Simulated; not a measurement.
According to LDA in a plane-wave PAW code, CaSe in the rock salt structure (Fm-3m) relaxes to a = 5.791 Å. Ca has 6 nearest neighbours from 2.90 Å (octahedral); Se has 6 nearest neighbours from 2.90 Å (octahedral). Its formation energy from the elements is -2.11 eV/atom, with no fitted shifts.

The Kohn–Sham gap is 1.71 eV (indirect). The valence maximum lies at Γ and the conduction minimum at X (3 equivalent valleys). Electrons at the band edge weigh 0.26, 0.26, 1.4 mₑ (principal values).

The bulk modulus is 57.3 GPa. The relaxed-ion elastic constants in GPa are C11 = 133, C12 = 19.5, C44 = 28.7. The elastic constants imply a Debye temperature near 347 K. Perturbation theory gives ε∞ = 6.02. Letting the ions move raises it to ε0 = 11.8. Born charges are Ca +2.35, Se -2.35 e. The phonon dispersion is stable (no imaginary branch). Without the LO–TO term the highest mode at Γ lies at 192 cm^-1.

Measured, for comparison: gap (eV) 3.85 [indirect; temperature not stated; as given in arXiv:2211.14644] against 1.71 (no spin–orbit coupling); a (Å) 5.916 [room temperature; as given in M J Lucero, T M Henderson, G E Scuseria, Journal of Physics Condensed Matter (2012), arXiv:1111.4515] against 5.791; B₀ (GPa) 51.0 [temperature not stated; as given in S. C. Rakesh Roshan, N. Yedukondalu, Rajmohan Muthaiah et al., ACS Applied Energy Materials (2021), arXiv:2110.13857] against 57.3. The calculation is for a static lattice.

The LDA relaxation kept the symmetry of its start. The references are the lowest solids computed at this level, not always the standard phases. Scalar-relativistic: spin–orbit coupling is off unless named, which matters more the heavier the elements.

Potentials: the later of the program's two PAW sets.
